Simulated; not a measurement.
bcc Fe, relaxed (plane waves) with several semilocal functionals. Each gives its own volume and its own bulk modulus:

```
level       V0 (Å³/atom)  bulk modulus (GPa)   ln V0   ln B0
----------  ------------  ------------------  ------  ------
LDA               10.403                 249  2.3421  5.5175
PBEsol            10.831                 224  2.3824  5.4116
PBE-D3(BJ)        11.054                 212  2.4028  5.3566
revPBE            11.602                 173  2.4512  5.1533
RPBE              11.710                 160  2.4604  5.0752
BLYP              11.857                 165  2.4729  5.1059
```

**Question.** Fit a straight line to ln B0 against ln V0. What does it predict for r²SCAN, whose volume is 11.771 Å³/atom?

**Answer.** With x = ln V0 and y = ln B0: means 2.41863 and 5.27002; Σ(Δx Δy) = -0.0463, Σ(Δx²) = 0.0132, so the slope is -3.51. At x = 2.4656 the line gives y = 5.27002 + (-3.51) × (2.4656 − 2.41863) = 5.1052, or 165 GPa. The run with r²SCAN gives 170 GPa, +3.0 % from the line. The rows used scatter about it by up to 4.7 %, while the largest value lies 56 % above the smallest.

Measured: 174 GPa (measured, corrected for temperature and zero-point phonon effects, sources range from 170 to 175; as tabulated in Levämäki et al. (2014), arXiv:1402.3671).

Spin-polarised runs: LDA (parallel moments), PBEsol (parallel moments), PBE-D3(BJ) (parallel moments), revPBE (parallel moments), RPBE (parallel moments), r²SCAN (parallel moments), BLYP (parallel moments).

The program's density-functional and Hartree–Fock values are scalar-relativistic unless marked +SOC, with PAW data made under PBE.

The program is an electronic-structure code.
